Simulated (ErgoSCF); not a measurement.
**OH (SMILES [OH]) at UB3LYP/6-31G(d) (spherical functions)**

Aim: the vertical doublet–quartet gap of OH at UB3LYP/6-31G* (spherical functions), from 2 runs. 

The results are computed with ErgoSCF 3.8.

12 further runs of the same task are left out: 1 that didn't finish, 11 set aside as unsound or not needed.

**Experimental background.**

The best established values for the free radical concern the A ²Σ⁺–X ²Π transition. Comb-referenced laser-induced fluorescence on a cold molecular beam puts the v = 0 origin of A at 971954529.2 MHz for ¹⁶OH and at 973940524.8 MHz for ¹⁶OD, the latter with errors of 0.021 and 0.062 MHz [1]. These are origins of an effective Hamiltonian written in N². The stretch is softer in A than in X, so zero-point energy lowers the origin by roughly 280 cm⁻¹ in OH and 200 cm⁻¹ in OD relative to the difference between the potential minima.

For OD, a fit to earlier term values gives 32528.873 cm⁻¹, counted from the lowest X level [2]. This is about 42 cm⁻¹ above the beam value because the zero of energy differs.

The rotational constants of A (v = 0) are 508601.5809 ± 0.0053 MHz for OH and 271124.841 ± 0.013 MHz for OD [1]. For X (v = 0), a global fit from earlier work gives 555661.4693 and 296158.6891 MHz [1], while another set based on earlier data has 18.5504 and 9.8831 cm⁻¹ [2]. The two OH values differ by about 0.016 cm⁻¹, probably through the form of the Hamiltonian. The spin-orbit constant of X in OH, also from earlier data, is −139.0746 cm⁻¹ [2].

Hyperfine constants of A (v = 0) come from fits that join the beam lines to earlier splittings. For the proton, b_F is 772.077 ± 0.026 MHz and c is 161.732 ± 0.068 MHz; for the deuteron they are 118.468 ± 0.020 and 24.863 ± 0.056 MHz, with eQq₀ = 0.277 ± 0.026 MHz [1]. The ratios of H to D, near 6.5, are those expected from the nuclear moments.

The D ²Σ⁻ state was measured by vacuum-ultraviolet Fourier-transform absorption in discharges through water vapour and helium. Counted from the lowest X level, its v = 0 and v = 1 origins are 81798.3457 ± 0.0084 and 84361.745 ± 0.033 cm⁻¹ in OH, and 81904.8700 ± 0.0092 and 83813.5024 ± 0.0059 cm⁻¹ in OD [2]. The vibrational intervals are thus 2563.40 and 1908.63 cm⁻¹. In OD, B is 8.22893 ± 0.00045 cm⁻¹ for v = 0 and 8.0568 ± 0.0059 cm⁻¹ for v = 1 [2].

Matrix values are less direct. The OH stretch lies at 3548.5 cm⁻¹ in irradiated, carbon-doped solid argon at 10 K [4]. A harmonic frequency for the free radical should be roughly 190 cm⁻¹ higher, mostly through anharmonicity, with some 20 cm⁻¹ due to the matrix. In solid neon at 7 K, OH from photolysed trace water shows sharp lines at 308 and 283 nm [3], which match the 0–0 and 1–0 bands of A–X.

The most doubtful value for structural comparison is B = 15.201 ± 0.014 cm⁻¹ for D (v = 0) in OH, a locally perturbed level fitted with higher-order terms [2]. It is about two per cent below what mass scaling from OD gives.

Sources

[1] "Precision spectra of $A\, ^2\Sigma^+,v'=0 \leftarrow X\, ^2\Pi_{3/2},v''=0,J''=3/2$ transitions in $^{16}$OH and $^{16}$OD" (2018, arXiv:1805.10194)
[2] "High-resolution one-photon absorption spectroscopy of the $D\,{}^2\Sigma^- \leftarrow X\,{}^2\Pi$ system of radical OH and OD" (2017, arXiv:1709.02509)
[3] "Can neutral and ionized PAHs be carriers of the UV extinction bump and the diffuse interstellar bands?" (2011, arXiv:1108.2972)
[4] "Laboratory experiments on the low temperature formation of carbonaceous grains in the ISM" (2017, arXiv:1710.08445)

The runs below aren't set against these values.

### 1 Starting point

OH: 2 atoms, total charge 0, spin state doublet. As SMILES, `[OH]`. Geometry: relaxed at PBE0-D4/def2-TZVP.

Bond lengths: O1–H2 0.973 Å.

### 2 The energy at UB3LYP/6-31G(d) (spherical functions)

ergo.in reads:

```
set_nthreads("env")
molecule_inline
O      0.78589930    -0.25161703     0.40544074
H     -0.78589930     0.25161703    -0.40544074
EOF
XC.sparse_mode = 0
XC.radint = 1e-11
scf.use_diagonalization = 1
basis = "6-31G*"
tmpdir = "."
XC.angint = 41
scf.convergence_threshold = 1e-06
scf.max_number_of_iterations = 120
scf.output_mulliken_pop = 1
spin_polarization = 1
run "B3LYP-G"
```

The basis set 6-31G* is read from a file made from the Basis Set Exchange's data (not shown).

Command:

```bash
$ ergo < ergo.in
```

What it wrote, cut to the lines that bear on the results:

```text
[...]
INDF Weighted mixed functional:
[...]
INSC Energy   1 =        -37.52478289980
[...]
INDE E_LUMO =         -0.15292993272
[...]
INSC Energy  10 =        -75.72145239929  ( diff     -0.000000000115051 )
[...]
RESC CONVERGED after  10 iterations.
RESC FINAL ENERGY:        -75.72145239929
RESC FINAL <S2> =          0.75190479728
[...]
INSC SCF: dipole_moment_x [atomic units] =      -0.59138558
INSC SCF: dipole_moment_y [atomic units] =       0.18934069
INSC SCF: dipole_moment_z [atomic units] =      -0.30509228
[...]
```

Wall time 1.6 s (1 thread of Arm Neoverse N1, shared host); peak memory 0.26 GiB.

### 3 The quartet

input.xyz reads:

```xyz
2

O      0.415880    -0.133150     0.214550
H     -0.415880     0.133150    -0.214550
```

input.ego reads:

```
set_nthreads(1)
molecule "input.xyz"
XC.radint = 1e-11
XC.sparse_mode = 0
XC.angint = 41
basis = "6-31G*"
spin_polarization = 3
charge = 0
scf.use_diagonalization = 1
scf.convergence_threshold = 1e-06
scf.max_number_of_iterations = 120
tmpdir = "."
scf.output_mulliken_pop = 1
run "B3LYP-G"
```

The basis set 6-31G* is read from a file made from the Basis Set Exchange's data (not shown).

Command:

```bash
$ ergo < input.ego
```

What it wrote, cut to the lines that bear on the results:

```text
[...]
INDF Weighted mixed functional:
[...]
INSC Energy   1 =        -37.63528823420
[...]
INDE E_LUMO =         -0.28757427675
[...]
INSC Energy   9 =        -75.41156838244  ( diff     -0.000000000116046 )
[...]
RESC CONVERGED after   9 iterations.
RESC FINAL ENERGY:        -75.41156838244
RESC FINAL <S2> =          3.75223585676
[...]
INSC SCF: dipole_moment_x [atomic units] =       0.88212721
INSC SCF: dipole_moment_y [atomic units] =      -0.28242591
INSC SCF: dipole_moment_z [atomic units] =       0.45508402
[...]
```

It took 1.5 s on 1 thread of Arm Neoverse N1, shared host; peak memory 0.26 GiB.

### 4 Results

Level: UB3LYP/6-31G* (spherical functions).

| quantity | value |
| --- | --- |
| doublet: total energy | -75.72145 Eh |
| doublet: dipole moment | 1.76 D |
| doublet: ⟨S²⟩ | 0.752 |
| quartet: total energy | -75.41157 Eh |
| quartet: dipole moment | 2.62 D |
| quartet: ⟨S²⟩ | 3.752 |
| vertical energy of the quartet above the doublet | 8.432 eV |

**Reading.** At this shape the quartet lies 8.43 eV (814 kJ/mol) above the doublet.
